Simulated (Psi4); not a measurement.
# r2SCAN/def2-SVPD run of CHCl2F (dichlorofluoromethane)

Aim: the energy change on altering one bond length of CHCl2F (dichlorofluoromethane) at r2SCAN/def2-SVPD, from 2 runs. 

The results are computed with Psi4 1.11.

1 further run of the same task is left out (set aside as unsound or not needed).

**Measured values to compare with.**

From NIST CCCBDB, for the gas: dipole moment 1.29 D.

The results are compared with them further down.

### 1 The molecule

The species is CHCl2F (5 atoms), meant as a singlet with charge 0. SMILES: `FC(Cl)Cl`. Geometry: relaxed at PBE0-D4/def2-TZVP.

Bond lengths: F1–C2 1.340 Å, C2–Cl3 1.759 Å, C2–Cl4 1.759 Å, C2–H5 1.088 Å. Angles: F1–C2–Cl3 109.4°, F1–C2–Cl4 109.4°, Cl3–C2–Cl4 111.6°, F1–C2–H5 109.7°, Cl3–C2–H5 108.4°, Cl4–C2–H5 108.4°.

### 2 Energy and forces at r2SCAN/def2-SVPD

Contents of job.dat:

```
memory 1600 mb

molecule {
  F
  C 1 1.340442
  Cl 2 1.759121 1 109.44472
  Cl 2 1.759127 1 109.44475 3 122.53864
  H 2 1.087692 1 109.65805 3 -118.72859
  symmetry c1
  no_reorient
  no_com
}

set {
  reference rks
  puream true
  e_convergence 1e-09
  d_convergence 1e-08
  scf_type pk
  dft_radial_points 99
  dft_spherical_points 590
}

result, w = gradient('r2scan/def2-SVPD', return_wfn=True)
oeprop(w, 'DIPOLE', 'LOWDIN_CHARGES', 'MAYER_INDICES')
print_variables()
```

Launch:

```bash
$ psi4 job.dat job.out -n 1
```

job.out:

```text
[...]
  Running in c1 symmetry.
[...]
  Nuclear repulsion =  211.954273436099840
[...]
  Multiplicity = 1
[...]
  Nalpha       = 25
  Nbeta        = 25
[...]
    Number of basis functions: 105
[...]
   @RKS iter   1: -1058.39621537731091    4.40538e-02   3.14587e-03 DIIS/ADIIS
[...]
   @RKS iter  11: -1058.44218098362103   -1.81899e-12   3.35861e-09 DIIS
[...]
    Orbital Energies [Eh]
    ---------------------
    Doubly Occupied:
       1A   -101.209562     2A   -101.209502     3A    -24.554355
       4A    -10.262374     5A     -9.407204     6A     -9.407179
       7A     -7.158855     8A     -7.158844     9A     -7.147842
      10A     -7.147840    11A     -7.147642    12A     -7.147628
      13A     -1.220400    14A     -0.884695    15A     -0.817317
      16A     -0.647945    17A     -0.545035    18A     -0.510071
      19A     -0.501365    20A     -0.391173    21A     -0.390671
      22A     -0.338071    23A     -0.316676    24A     -0.312974
      25A     -0.301432
[...]
  @RKS Final Energy: -1058.44218098362103
   => Energetics <=
    Nuclear Repulsion Energy =            211.9542734360998395
    One-Electron Energy =               -1882.3634198359197853
    Two-Electron Energy =                 684.5323999792683480
    DFT Exchange-Correlation Energy =     -72.5654345630694024
    Empirical Dispersion Energy =           0.0000000000000000
    VV10 Nonlocal Energy =                  0.0000000000000000
    Total Energy =                      -1058.4421809836210286
[...]
  -Total Gradient:
     Atom            X                  Y                   Z
    ------   -----------------  -----------------  -----------------
       1        0.000052127875    -0.000029487091     0.006296023432
       2        0.000676718776    -0.000369526733     0.000746759758
       3        0.000630768820     0.007473816892    -0.002093019780
       4       -0.005955322701    -0.004550963082    -0.002091927481
       5        0.005668912173    -0.003112162592    -0.002030838369
[...]
 Multipole Moments:
 ------------------------------------------------------------------------------------
     Multipole            Electronic (a.u.)      Nuclear  (a.u.)        Total (a.u.)
 ------------------------------------------------------------------------------------
 L = 1.  Multiply by 2.5417464519 to convert [e a0] to [Debye]
 Dipole X            :          0.8673099           -1.2574498           -0.3901399
 Dipole Y            :         -0.4754020            0.6892668            0.2138649
 Dipole Z            :         -0.6102543            0.8210959            0.2108417
 Magnitude           :                                                    0.4923429
[...]
```

Run time: 67 s. Hardware: 1 thread of Intel Xeon Platinum 8259CL at 2.50GHz (Skylake/Cascade Lake), shared host; peak memory 0.66 GiB.

### 3 The distorted shape, same level

Contents of job.py:

```python
import psi4

psi4.set_memory('1600 MB')
psi4.set_num_threads(1)
psi4.core.set_output_file('psi4.out', False)

molecule = psi4.geometry("""
0 1
F
C 1 2.0107
Cl 2 1.759121 1 109.44471
Cl 2 1.759127 3 111.55786 1 -121.26938
H 2 1.087692 3 108.35119 4 -119.19442
symmetry c1
""")

options = {'basis': 'def2-SVPD', 'puream': True, 'e_convergence': 1e-09, 'd_convergence': 1e-08, 'scf_type': 'pk', 'dft_radial_points': 99, 'dft_spherical_points': 590}
psi4.set_options(options)

e_tot, wfn = psi4.gradient('r2scan', return_wfn=True)
psi4.oeprop(wfn, 'WIBERG_LOWDIN_INDICES', 'DIPOLE', 'MAYER_INDICES')
print('gradient / Eh bohr^-1')
print(e_tot.np.round(6))
print(f'energy = {wfn.energy():.10f} Eh')
```

Launch:

```bash
$ python job.py
```

psi4.out:

```text
[...]
  Running in c1 symmetry.
[...]
  Nuclear repulsion =  193.149100758174114
[...]
  Multiplicity = 1
[...]
  Nalpha       = 25
  Nbeta        = 25
[...]
    Number of basis functions: 105
[...]
   @RKS iter   1: -1058.21586125951171   -2.15558e-01   5.18632e-03 DIIS/ADIIS
[...]
   @RKS iter  12: -1058.35162583763145   -1.75078e-11   8.47167e-09 DIIS
[...]
    Orbital Energies [Eh]
    ---------------------
    Doubly Occupied:
       1A   -101.249899     2A   -101.249833     3A    -24.457760
       4A    -10.278783     5A     -9.445785     6A     -9.445759
       7A     -7.197625     8A     -7.197615     9A     -7.187267
      10A     -7.187255    11A     -7.185596    12A     -7.185580
      13A     -1.020119    14A     -0.919478    15A     -0.843712
      16A     -0.652108    17A     -0.501089    18A     -0.481291
      19A     -0.430395    20A     -0.351632    21A     -0.350509
      22A     -0.331650    23A     -0.330383    24A     -0.306802
      25A     -0.305035
[...]
  @RKS Final Energy: -1058.35162583763145
   => Energetics <=
    Nuclear Repulsion Energy =            193.1491007581741144
    One-Electron Energy =               -1844.7852503789454204
    Two-Electron Energy =                 665.6449994422670215
    DFT Exchange-Correlation Energy =     -72.3604756591271752
    Empirical Dispersion Energy =           0.0000000000000000
    VV10 Nonlocal Energy =                  0.0000000000000000
    Total Energy =                      -1058.3516258376314454
[...]
  -Total Gradient:
     Atom            X                  Y                   Z
    ------   -----------------  -----------------  -----------------
       1        0.000822546449    -0.000450988786    -0.077388032765
       2       -0.026570367022     0.014566418342     0.016102667137
       3        0.001092288464    -0.017810282559     0.021161339774
       4        0.015607463574     0.008659099596     0.021162141572
       5        0.010117212340    -0.005550342239     0.019730483612
[...]
 Multipole Moments:
 ------------------------------------------------------------------------------------
     Multipole            Electronic (a.u.)      Nuclear  (a.u.)        Total (a.u.)
 ------------------------------------------------------------------------------------
 L = 1.  Multiply by 2.5417464519 to convert [e a0] to [Debye]
 Dipole X            :          1.1186049           -1.2574500           -0.1388451
 Dipole Y            :         -0.6131635            0.6892667            0.0761031
 Dipole Z            :          0.2498917            1.2239578            1.4738495
 Magnitude           :                                                    1.4823299
[...]
```

The script printed:

```text
gradient / Eh bohr^-1
[[ 0.000823 -0.000451 -0.077388]
 [-0.02657   0.014566  0.016103]
 [ 0.001092 -0.01781   0.021161]
 [ 0.015607  0.008659  0.021162]
 [ 0.010117 -0.00555   0.01973 ]]
energy = -1058.3516258376 Eh
```

Wall time 60 s (1 thread of Intel Xeon Platinum 8259CL at 2.50GHz (Skylake/Cascade Lake), shared host); peak memory 0.65 GiB.

### 4 What came out

Level: r2SCAN/def2-SVPD.

| quantity | value |
| --- | --- |
| first shape: total energy | -1058.44218 Eh |
| first shape: dipole moment | 1.25 D |
| first shape: HOMO energy | -8.20 eV |
| first shape: LUMO energy | -1.30 eV |
| first shape: HOMO–LUMO gap | 6.90 eV |
| first shape: largest force on an atom | 0.400 eV/Å |
| distorted shape: total energy | -1058.35163 Eh |
| distorted shape: dipole moment | 3.77 D |
| distorted shape: HOMO energy | -8.30 eV |
| distorted shape: LUMO energy | -4.80 eV |
| distorted shape: HOMO–LUMO gap | 3.50 eV |
| distorted shape: largest force on an atom | 3.980 eV/Å |
| energy change with the F1–C2 bond stretched from 1.340 to 2.011 Å | 2.464 eV |

**Reading.** One bond (distorted shape) is far stretched, which a spin-restricted single reference describes badly; a broken-symmetry solution may lie lower. With the F1–C2 bond stretched from 1.340 to 2.011 Å the energy rises by 2.46 eV (238 kJ/mol). The first shape isn't relaxed at this level, so the change isn't measured from a minimum. A restricted reference can't describe the breaking bond well at this length. The largest force (first shape) is 0.40 eV/Å: the shape isn't a stationary point for this species at this level. Experiment gives 1.29 D for the dipole moment (NIST CCCBDB), so the computed value is 0.04 D (3.0 %) too low.
